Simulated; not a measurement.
# SiH2O (singlet): r2SCANh, wB97M-V, B2PLYP, RKS PBE0, RPA-PBE over a scan of the distance O2–H4, cc-pVDZ, part 2 of 3

Gaussian basis; cc-pVDZ, all electrons in the functionals, frozen cores in the correlation of double hybrids and RPA. Earlier steps stand in the parts before.

**14. B2PLYP, 0.851 Å**

Input file in.yaml:

```yaml
crystal:
  periodic: [false, false, false]
  atoms:
    - {symbol: Si, position_ang: [0.000000, -0.120566, 0.604817]}
    - {symbol: O, position_ang: [0.000000, 0.160088, -1.028689]}
    - {symbol: H, position_ang: [0.000000, 1.364575, 0.979326]}
    - {symbol: H, position_ang: [0.000000, -0.546243, -1.503344]}
basis:
  gaussian: {orbitals: cc-pVDZ}
magnetization: {spin_polarized: true, initial_magnetization: 0}
hamiltonian: {xc: {name: B2PLYP}}
correlation: {electrons: outside_noble_gas}
```

The run is started by

```console
$ dft run in.yaml --threads 1 --pin off --events-out ev --progress --plain --max-ram 5120MiB --backend cpu
```

Standard output (excerpt; [...] marks lines left out):

```text
Functional definition: B2PLYP
  name "B2PLYP"
  cite "Grimme, J. Chem. Phys. 124, 034108 (2006) doi:10.1063/1.2148954"
  cite "Becke, Phys. Rev. A 38, 3098 (1988) doi:10.1103/PhysRevA.38.3098"
  cite "Lee, Yang & Parr, Phys. Rev. B 37, 785 (1988) doi:10.1103/PhysRevB.37.785"
[...]
398 factors; integrals over basis functions are off by at most 1.3e-3 eV
[...]
mean field -9948.50769007 eV, -365.6009142693 hartree, gradient 2.4e-6 eV, S^2 0.000000; 2 other end points of the search recorded, 0 dependent functions left out
6 core orbitals not correlated: weight in the atoms' cores, before any rotation towards them, 1.000 or more for the frozen orbitals, at most 0.000 for the correlated occupied ones
reference -9948.50780285 eV, -365.6009184141 hartree; 6, 6 occupied and 30, 30 virtual orbitals, 398 factors
second order -9.04833989 eV of doubles, -0.00000000 eV of singles
Total energy: -9950.95085462 eV, -365.6906989107 hartree
```

Run time: 1.3 s. Hardware: 1 thread of AMD EPYC 7R13, shared host.

From the report: ⟨S²⟩ of the determinant 0.000 (pure singlet: 0.00).

**15. B2PLYP, 0.961 Å**

Input file in.yaml:

```yaml
crystal:
  periodic: [false, false, false]
  atoms:
    - {symbol: Si, position_ang: [0.000000, -0.118572, 0.606157]}
    - {symbol: O, position_ang: [0.000000, 0.162082, -1.027349]}
    - {symbol: H, position_ang: [0.000000, 1.366569, 0.980666]}
    - {symbol: H, position_ang: [0.000000, -0.635437, -1.563283]}
basis:
  gaussian: {orbitals: cc-pVDZ}
magnetization: {spin_polarized: true, initial_magnetization: 0}
hamiltonian: {xc: {name: B2PLYP}}
correlation: {electrons: outside_noble_gas}
```

Same command.

Standard output (excerpt; [...] marks lines left out):

```text
Functional definition: B2PLYP
  name "B2PLYP"
  cite "Grimme, J. Chem. Phys. 124, 034108 (2006) doi:10.1063/1.2148954"
  cite "Becke, Phys. Rev. A 38, 3098 (1988) doi:10.1103/PhysRevA.38.3098"
  cite "Lee, Yang & Parr, Phys. Rev. B 37, 785 (1988) doi:10.1103/PhysRevB.37.785"
[...]
400 factors; integrals over basis functions are off by at most 1.4e-3 eV
[...]
mean field -9948.91377073 eV, -365.6158374582 hartree, gradient 2.0e-6 eV, S^2 0.000000; 2 other end points of the search recorded, 0 dependent functions left out
6 core orbitals not correlated: weight in the atoms' cores, before any rotation towards them, 1.000 or more for the frozen orbitals, at most 0.000 for the correlated occupied ones
reference -9948.91388325 eV, -365.6158415933 hartree; 6, 6 occupied and 30, 30 virtual orbitals, 400 factors
second order -9.24776062 eV of doubles, -0.00000000 eV of singles
Total energy: -9951.41077862 eV, -365.7076008056 hartree
```

It took 1.4 s on 1 thread of AMD EPYC 7R13, shared host.

From the report: ⟨S²⟩ of the determinant 0.000 (pure singlet: 0.00).

**16. B2PLYP, 1.043 Å**

Input file in.yaml:

```yaml
crystal:
  periodic: [false, false, false]
  atoms:
    - {symbol: Si, position_ang: [0.000000, -0.117081, 0.607158]}
    - {symbol: O, position_ang: [0.000000, 0.163573, -1.026348]}
    - {symbol: H, position_ang: [0.000000, 1.368060, 0.981667]}
    - {symbol: H, position_ang: [0.000000, -0.702118, -1.608093]}
basis:
  gaussian: {orbitals: cc-pVDZ}
magnetization: {spin_polarized: true, initial_magnetization: 0}
hamiltonian: {xc: {name: B2PLYP}}
correlation: {electrons: outside_noble_gas}
```

The command is unchanged.

Standard output (excerpt; [...] marks lines left out):

```text
Functional definition: B2PLYP
  name "B2PLYP"
  cite "Grimme, J. Chem. Phys. 124, 034108 (2006) doi:10.1063/1.2148954"
  cite "Becke, Phys. Rev. A 38, 3098 (1988) doi:10.1103/PhysRevA.38.3098"
  cite "Lee, Yang & Parr, Phys. Rev. B 37, 785 (1988) doi:10.1103/PhysRevB.37.785"
[...]
400 factors; integrals over basis functions are off by at most 1.6e-3 eV
[...]
mean field -9948.75051833 eV, -365.6098380434 hartree, gradient 2.2e-6 eV, S^2 0.000000; 2 other end points of the search recorded, 0 dependent functions left out
6 core orbitals not correlated: weight in the atoms' cores, before any rotation towards them, 1.000 or more for the frozen orbitals, at most 0.000 for the correlated occupied ones
reference -9948.75063349 eV, -365.6098422753 hartree; 6, 6 occupied and 30, 30 virtual orbitals, 400 factors
second order -9.40213497 eV of doubles, -0.00000000 eV of singles
Total energy: -9951.28920993 eV, -365.7031332388 hartree
```

Wall time 1.9 s (1 thread of AMD EPYC 7R13, shared host).

From the report: ⟨S²⟩ of the determinant 0.000 (pure singlet: 0.00).

From 0.961 Å: +0.122 eV.

**17. B2PLYP, 1.338 Å**

Input file in.yaml:

```yaml
crystal:
  periodic: [false, false, false]
  atoms:
    - {symbol: Si, position_ang: [0.000000, -0.111728, 0.610756]}
    - {symbol: O, position_ang: [0.000000, 0.168926, -1.022750]}
    - {symbol: H, position_ang: [0.000000, 1.373413, 0.985265]}
    - {symbol: H, position_ang: [0.000000, -0.941615, -1.769036]}
basis:
  gaussian: {orbitals: cc-pVDZ}
magnetization: {spin_polarized: true, initial_magnetization: 0}
hamiltonian: {xc: {name: B2PLYP}}
correlation: {electrons: outside_noble_gas}
```

Launched as before.

Standard output (excerpt; [...] marks lines left out):

```text
Functional definition: B2PLYP
  name "B2PLYP"
  cite "Grimme, J. Chem. Phys. 124, 034108 (2006) doi:10.1063/1.2148954"
  cite "Becke, Phys. Rev. A 38, 3098 (1988) doi:10.1103/PhysRevA.38.3098"
  cite "Lee, Yang & Parr, Phys. Rev. B 37, 785 (1988) doi:10.1103/PhysRevB.37.785"
[...]
403 factors; integrals over basis functions are off by at most 1.1e-3 eV
[...]
mean field -9947.06012055 eV, -365.5477170705 hartree, gradient 3.8e-6 eV, S^2 0.000000; 2 other end points of the search recorded, 0 dependent functions left out
6 core orbitals not correlated: weight in the atoms' cores, before any rotation towards them, 1.000 or more for the frozen orbitals, at most 0.000 for the correlated occupied ones
reference -9947.06023931 eV, -365.5477214352 hartree; 6, 6 occupied and 30, 30 virtual orbitals, 403 factors
second order -9.99670385 eV of doubles, -0.00000000 eV of singles
Total energy: -9949.75934935 eV, -365.6469118996 hartree
```

Run time: 1.9 s. Hardware: 1 thread of AMD EPYC 7R13, shared host.

From the report: ⟨S²⟩ of the determinant 0.000 (pure singlet: 0.00).

From 0.961 Å: +1.651 eV.

**18. B2PLYP, 1.784 Å**

Input file in.yaml:

```yaml
crystal:
  periodic: [false, false, false]
  atoms:
    - {symbol: Si, position_ang: [0.000000, -0.103635, 0.616195]}
    - {symbol: O, position_ang: [0.000000, 0.177019, -1.017311]}
    - {symbol: H, position_ang: [0.000000, 1.381506, 0.990704]}
    - {symbol: H, position_ang: [0.000000, -1.303702, -2.012359]}
basis:
  gaussian: {orbitals: cc-pVDZ}
magnetization: {spin_polarized: true, initial_magnetization: 0}
hamiltonian: {xc: {name: B2PLYP}}
correlation: {electrons: outside_noble_gas}
```

Launched as before.

Standard output (excerpt; [...] marks lines left out):

```text
Functional definition: B2PLYP
  name "B2PLYP"
  cite "Grimme, J. Chem. Phys. 124, 034108 (2006) doi:10.1063/1.2148954"
  cite "Becke, Phys. Rev. A 38, 3098 (1988) doi:10.1103/PhysRevA.38.3098"
  cite "Lee, Yang & Parr, Phys. Rev. B 37, 785 (1988) doi:10.1103/PhysRevB.37.785"
[...]
399 factors; integrals over basis functions are off by at most 1.1e-3 eV
[...]
mean field -9945.14263154 eV, -365.4772506493 hartree, gradient 2.9e-6 eV, S^2 0.697555; 7 other end points of the search recorded, 0 dependent functions left out
6 core orbitals not correlated: weight in the atoms' cores, before any rotation towards them, 1.000 or more for the frozen orbitals, at most 0.000 for the correlated occupied ones
reference -9945.14276193 eV, -365.4772554411 hartree; 6, 6 occupied and 30, 30 virtual orbitals, 399 factors
second order -8.91256181 eV of doubles, -0.00000000 eV of singles
Total energy: -9947.54915362 eV, -365.5656887046 hartree
```

It took 4.2 s on 1 thread of AMD EPYC 7R13, shared host.

From the report: ⟨S²⟩ of the determinant 0.698 (pure singlet: 0.00). The determinant is far from a pure spin state, so its energy mixes those of several spin states (harmless only where they are near-degenerate, as at dissociation).

From 0.961 Å: +3.862 eV.

**19. B2PLYP, 2.562 Å**

Input file in.yaml:

```yaml
crystal:
  periodic: [false, false, false]
  atoms:
    - {symbol: Si, position_ang: [0.000000, -0.089516, 0.625682]}
    - {symbol: O, position_ang: [0.000000, 0.191138, -1.007824]}
    - {symbol: H, position_ang: [0.000000, 1.395625, 1.000191]}
    - {symbol: H, position_ang: [0.000000, -1.935325, -2.436810]}
basis:
  gaussian: {orbitals: cc-pVDZ}
magnetization: {spin_polarized: true, initial_magnetization: 0}
hamiltonian: {xc: {name: B2PLYP}}
correlation: {electrons: outside_noble_gas}
```

The command is unchanged.

Standard output (excerpt; [...] marks lines left out):

```text
Functional definition: B2PLYP
  name "B2PLYP"
  cite "Grimme, J. Chem. Phys. 124, 034108 (2006) doi:10.1063/1.2148954"
  cite "Becke, Phys. Rev. A 38, 3098 (1988) doi:10.1103/PhysRevA.38.3098"
  cite "Lee, Yang & Parr, Phys. Rev. B 37, 785 (1988) doi:10.1103/PhysRevB.37.785"
[...]
403 factors; integrals over basis functions are off by at most 1.1e-3 eV
[...]
mean field -9944.89593188 eV, -365.4681846039 hartree, gradient 5.3e-6 eV, S^2 1.008203; 8 other end points of the search recorded, 0 dependent functions left out
6 core orbitals not correlated: weight in the atoms' cores, before any rotation towards them, 1.000 or more for the frozen orbitals, at most 0.000 for the correlated occupied ones
reference -9944.89607520 eV, -365.4681898709 hartree; 6, 6 occupied and 30, 30 virtual orbitals, 403 factors
second order -8.79298634 eV of doubles, -0.00000000 eV of singles
Total energy: -9947.27018151 eV, -365.5554366687 hartree
```

Wall time 6 s (1 thread of AMD EPYC 7R13, shared host).

From the report: ⟨S²⟩ of the determinant 1.008 (pure singlet: 0.00). The determinant is far from a pure spin state, so its energy mixes those of several spin states (harmless only where they are near-degenerate, as at dissociation).

From 0.961 Å: +4.141 eV.

**20. RKS PBE0, 0.851 Å**

Input file in.yaml:

```yaml
crystal:
  periodic: [false, false, false]
  atoms:
    - {symbol: Si, position_ang: [0.000000, -0.120566, 0.604817]}
    - {symbol: O, position_ang: [0.000000, 0.160088, -1.028689]}
    - {symbol: H, position_ang: [0.000000, 1.364575, 0.979326]}
    - {symbol: H, position_ang: [0.000000, -0.546243, -1.503344]}
basis:
  gaussian: {orbitals: cc-pVDZ}
hamiltonian: {xc: {name: PBE0}}
```

The command is unchanged.

Standard output (excerpt; [...] marks lines left out):

```text
Functional definition: PBE0
  name "PBE0"
  cite "Adamo & Barone, J. Chem. Phys. 110, 6158 (1999) doi:10.1063/1.478522"
  cite "Perdew, Burke & Ernzerhof, Phys. Rev. Lett. 77, 3865 (1996) doi:10.1103/PhysRevLett.77.3865"
  parent pbe
[...]
398 factors; integrals over basis functions are off by at most 1.3e-3 eV
[...]
mean field -9950.53840969 eV, -365.6755418390 hartree, gradient 4.7e-5 eV, S^2 0.000000; 0 other end points of the search recorded, 0 dependent functions left out
reference -9950.53842902 eV, -365.6755425494 hartree; 12, 12 occupied and 30, 30 virtual orbitals, 398 factors
Total energy: -9950.53842902 eV, -365.6755425494 hartree
```

It took 0.64 s on 1 thread of AMD EPYC 7R13, shared host.

**21. RKS PBE0, 0.961 Å**

Input file in.yaml:

```yaml
crystal:
  periodic: [false, false, false]
  atoms:
    - {symbol: Si, position_ang: [0.000000, -0.118572, 0.606157]}
    - {symbol: O, position_ang: [0.000000, 0.162082, -1.027349]}
    - {symbol: H, position_ang: [0.000000, 1.366569, 0.980666]}
    - {symbol: H, position_ang: [0.000000, -0.635437, -1.563283]}
basis:
  gaussian: {orbitals: cc-pVDZ}
hamiltonian: {xc: {name: PBE0}}
```

The command is unchanged.

Standard output (excerpt; [...] marks lines left out):

```text
Functional definition: PBE0
  name "PBE0"
  cite "Adamo & Barone, J. Chem. Phys. 110, 6158 (1999) doi:10.1063/1.478522"
  cite "Perdew, Burke & Ernzerhof, Phys. Rev. Lett. 77, 3865 (1996) doi:10.1103/PhysRevLett.77.3865"
  parent pbe
[...]
400 factors; integrals over basis functions are off by at most 1.4e-3 eV
[...]
mean field -9950.99017775 eV, -365.6921440090 hartree, gradient 4.1e-5 eV, S^2 0.000000; 0 other end points of the search recorded, 0 dependent functions left out
reference -9950.99019694 eV, -365.6921447141 hartree; 12, 12 occupied and 30, 30 virtual orbitals, 400 factors
Total energy: -9950.99019694 eV, -365.6921447141 hartree
```

It took 0.5 s on 1 thread of AMD EPYC 7R13, shared host.

**22. RKS PBE0, 1.043 Å**

Input file in.yaml:

```yaml
crystal:
  periodic: [false, false, false]
  atoms:
    - {symbol: Si, position_ang: [0.000000, -0.117081, 0.607158]}
    - {symbol: O, position_ang: [0.000000, 0.163573, -1.026348]}
    - {symbol: H, position_ang: [0.000000, 1.368060, 0.981667]}
    - {symbol: H, position_ang: [0.000000, -0.702118, -1.608093]}
basis:
  gaussian: {orbitals: cc-pVDZ}
hamiltonian: {xc: {name: PBE0}}
```

The command is unchanged.

Standard output (excerpt; [...] marks lines left out):

```text
Functional definition: PBE0
  name "PBE0"
  cite "Adamo & Barone, J. Chem. Phys. 110, 6158 (1999) doi:10.1063/1.478522"
  cite "Perdew, Burke & Ernzerhof, Phys. Rev. Lett. 77, 3865 (1996) doi:10.1103/PhysRevLett.77.3865"
  parent pbe
[...]
400 factors; integrals over basis functions are off by at most 1.6e-3 eV
[...]
mean field -9950.86085575 eV, -365.6873915131 hartree, gradient 3.9e-5 eV, S^2 0.000000; 0 other end points of the search recorded, 0 dependent functions left out
reference -9950.86087539 eV, -365.6873922348 hartree; 12, 12 occupied and 30, 30 virtual orbitals, 400 factors
Total energy: -9950.86087539 eV, -365.6873922348 hartree
```

Run time: 0.66 s. Hardware: 1 thread of AMD EPYC 7R13, shared host.

From 0.961 Å: +0.129 eV.

**23. RKS PBE0, 1.338 Å**

Input file in.yaml:

```yaml
crystal:
  periodic: [false, false, false]
  atoms:
    - {symbol: Si, position_ang: [0.000000, -0.111728, 0.610756]}
    - {symbol: O, position_ang: [0.000000, 0.168926, -1.022750]}
    - {symbol: H, position_ang: [0.000000, 1.373413, 0.985265]}
    - {symbol: H, position_ang: [0.000000, -0.941615, -1.769036]}
basis:
  gaussian: {orbitals: cc-pVDZ}
hamiltonian: {xc: {name: PBE0}}
```

Same command.

Standard output (excerpt; [...] marks lines left out):

```text
Functional definition: PBE0
  name "PBE0"
  cite "Adamo & Barone, J. Chem. Phys. 110, 6158 (1999) doi:10.1063/1.478522"
  cite "Perdew, Burke & Ernzerhof, Phys. Rev. Lett. 77, 3865 (1996) doi:10.1103/PhysRevLett.77.3865"
  parent pbe
[...]
403 factors; integrals over basis functions are off by at most 1.1e-3 eV
[...]
mean field -9949.29167532 eV, -365.6297251960 hartree, gradient 1.5e-5 eV, S^2 0.000000; 0 other end points of the search recorded, 0 dependent functions left out
reference -9949.29169587 eV, -365.6297259510 hartree; 12, 12 occupied and 30, 30 virtual orbitals, 403 factors
Total energy: -9949.29169587 eV, -365.6297259510 hartree
```

It took 0.89 s on 1 thread of AMD EPYC 7R13, shared host.

From 0.961 Å: +1.699 eV.

**24. RKS PBE0, 1.784 Å**

Input file in.yaml:

```yaml
crystal:
  periodic: [false, false, false]
  atoms:
    - {symbol: Si, position_ang: [0.000000, -0.103635, 0.616195]}
    - {symbol: O, position_ang: [0.000000, 0.177019, -1.017311]}
    - {symbol: H, position_ang: [0.000000, 1.381506, 0.990704]}
    - {symbol: H, position_ang: [0.000000, -1.303702, -2.012359]}
basis:
  gaussian: {orbitals: cc-pVDZ}
hamiltonian: {xc: {name: PBE0}}
```

Launched as before.

Standard output (excerpt; [...] marks lines left out):

```text
Functional definition: PBE0
  name "PBE0"
  cite "Adamo & Barone, J. Chem. Phys. 110, 6158 (1999) doi:10.1063/1.478522"
  cite "Perdew, Burke & Ernzerhof, Phys. Rev. Lett. 77, 3865 (1996) doi:10.1103/PhysRevLett.77.3865"
  parent pbe
[...]
399 factors; integrals over basis functions are off by at most 1.1e-3 eV
[...]
mean field -9946.98780591 eV, -365.5450595566 hartree, gradient 1.7e-5 eV, S^2 0.000000; 0 other end points of the search recorded, 0 dependent functions left out
reference -9946.98782711 eV, -365.5450603359 hartree; 12, 12 occupied and 30, 30 virtual orbitals, 399 factors
Total energy: -9946.98782711 eV, -365.5450603359 hartree
```

It took 0.49 s on 1 thread of AMD EPYC 7R13, shared host.

From 0.961 Å: +4.002 eV.

**25. RKS PBE0, 2.562 Å**

Input file in.yaml:

```yaml
crystal:
  periodic: [false, false, false]
  atoms:
    - {symbol: Si, position_ang: [0.000000, -0.089516, 0.625682]}
    - {symbol: O, position_ang: [0.000000, 0.191138, -1.007824]}
    - {symbol: H, position_ang: [0.000000, 1.395625, 1.000191]}
    - {symbol: H, position_ang: [0.000000, -1.935325, -2.436810]}
basis:
  gaussian: {orbitals: cc-pVDZ}
hamiltonian: {xc: {name: PBE0}}
```

The command is unchanged.

Standard output (excerpt; [...] marks lines left out):

```text
Functional definition: PBE0
  name "PBE0"
  cite "Adamo & Barone, J. Chem. Phys. 110, 6158 (1999) doi:10.1063/1.478522"
  cite "Perdew, Burke & Ernzerhof, Phys. Rev. Lett. 77, 3865 (1996) doi:10.1103/PhysRevLett.77.3865"
  parent pbe
[...]
403 factors; integrals over basis functions are off by at most 1.1e-3 eV
[...]
mean field -9945.30569555 eV, -365.4832431411 hartree, gradient 3.0e-5 eV, S^2 0.000000; 0 other end points of the search recorded, 0 dependent functions left out
reference -9945.30572024 eV, -365.4832440485 hartree; 12, 12 occupied and 30, 30 virtual orbitals, 403 factors
Total energy: -9945.30572024 eV, -365.4832440485 hartree
```

Wall time 1.2 s (1 thread of AMD EPYC 7R13, shared host).

From 0.961 Å: +5.684 eV.

**26. RPA-PBE, 0.851 Å**

Input file in.yaml:

```yaml
crystal:
  periodic: [false, false, false]
  atoms:
    - {symbol: Si, position_ang: [0.000000, -0.120566, 0.604817]}
    - {symbol: O, position_ang: [0.000000, 0.160088, -1.028689]}
    - {symbol: H, position_ang: [0.000000, 1.364575, 0.979326]}
    - {symbol: H, position_ang: [0.000000, -0.546243, -1.503344]}
basis:
  gaussian: {orbitals: cc-pVDZ}
magnetization: {spin_polarized: true, initial_magnetization: 0}
hamiltonian: {xc: {name: PBE}}
correlation: {method: rpa, electrons: outside_noble_gas}
```

The command is unchanged.

Standard output (excerpt; [...] marks lines left out):

```text
Functional definition: PBE
  name "PBE"
  cite "Perdew, Burke & Ernzerhof, Phys. Rev. Lett. 77, 3865 (1996) doi:10.1103/PhysRevLett.77.3865"
  parent pbe
[...]
398 factors; integrals over basis functions are off by at most 1.3e-3 eV
[...]
mean field -9949.75221760 eV, -365.6466498126 hartree, gradient 5.9e-6 eV, S^2 0.000000; 2 other end points of the search recorded, 0 dependent functions left out
6 core orbitals not correlated: weight in the atoms' cores, before any rotation towards them, 1.000 or more for the frozen orbitals, at most 0.000 for the correlated occupied ones
reference -9929.75355908 eV, -364.9117126675 hartree; 6, 6 occupied and 30, 30 virtual orbitals, 398 factors
Total energy: -9941.96143911 eV, -365.3603439839 hartree
```

Run time: 1.6 s. Hardware: 1 thread of AMD EPYC 7R13, shared host.

From the report: ⟨S²⟩ of the determinant 0.000 (pure singlet: 0.00).

**27. RPA-PBE, 0.961 Å**

Input file in.yaml:

```yaml
crystal:
  periodic: [false, false, false]
  atoms:
    - {symbol: Si, position_ang: [0.000000, -0.118572, 0.606157]}
    - {symbol: O, position_ang: [0.000000, 0.162082, -1.027349]}
    - {symbol: H, position_ang: [0.000000, 1.366569, 0.980666]}
    - {symbol: H, position_ang: [0.000000, -0.635437, -1.563283]}
basis:
  gaussian: {orbitals: cc-pVDZ}
magnetization: {spin_polarized: true, initial_magnetization: 0}
hamiltonian: {xc: {name: PBE}}
correlation: {method: rpa, electrons: outside_noble_gas}
```

Same command.

Standard output (excerpt; [...] marks lines left out):

```text
Functional definition: PBE
  name "PBE"
  cite "Perdew, Burke & Ernzerhof, Phys. Rev. Lett. 77, 3865 (1996) doi:10.1103/PhysRevLett.77.3865"
  parent pbe
[...]
400 factors; integrals over basis functions are off by at most 1.4e-3 eV
[...]
mean field -9950.26395059 eV, -365.6654556531 hartree, gradient 4.0e-6 eV, S^2 0.000000; 3 other end points of the search recorded, 0 dependent functions left out
6 core orbitals not correlated: weight in the atoms' cores, before any rotation towards them, 1.000 or more for the frozen orbitals, at most 0.000 for the correlated occupied ones
reference -9930.07806854 eV, -364.9236381703 hartree; 6, 6 occupied and 30, 30 virtual orbitals, 400 factors
Total energy: -9942.47002614 eV, -365.3790342124 hartree
```

Wall time 1.6 s (1 thread of AMD EPYC 7R13, shared host).

From the report: ⟨S²⟩ of the determinant 0.000 (pure singlet: 0.00).

**28. RPA-PBE, 1.043 Å**

Input file in.yaml:

```yaml
crystal:
  periodic: [false, false, false]
  atoms:
    - {symbol: Si, position_ang: [0.000000, -0.117081, 0.607158]}
    - {symbol: O, position_ang: [0.000000, 0.163573, -1.026348]}
    - {symbol: H, position_ang: [0.000000, 1.368060, 0.981667]}
    - {symbol: H, position_ang: [0.000000, -0.702118, -1.608093]}
basis:
  gaussian: {orbitals: cc-pVDZ}
magnetization: {spin_polarized: true, initial_magnetization: 0}
hamiltonian: {xc: {name: PBE}}
correlation: {method: rpa, electrons: outside_noble_gas}
```

The command is unchanged.

Standard output (excerpt; [...] marks lines left out):

```text
Functional definition: PBE
  name "PBE"
  cite "Perdew, Burke & Ernzerhof, Phys. Rev. Lett. 77, 3865 (1996) doi:10.1103/PhysRevLett.77.3865"
  parent pbe
[...]
400 factors; integrals over basis functions are off by at most 1.6e-3 eV
[...]
mean field -9950.18316364 eV, -365.6624867874 hartree, gradient 3.7e-6 eV, S^2 0.000000; 3 other end points of the search recorded, 0 dependent functions left out
6 core orbitals not correlated: weight in the atoms' cores, before any rotation towards them, 1.000 or more for the frozen orbitals, at most 0.000 for the correlated occupied ones
reference -9929.84293173 eV, -364.9149970516 hartree; 6, 6 occupied and 30, 30 virtual orbitals, 400 factors
Total energy: -9942.37823615 eV, -365.3756609926 hartree
```

It took 2 s on 1 thread of AMD EPYC 7R13, shared host.

From the report: ⟨S²⟩ of the determinant 0.000 (pure singlet: 0.00).

From 0.961 Å: +0.092 eV.

(Part 2 of 3 ends here.)
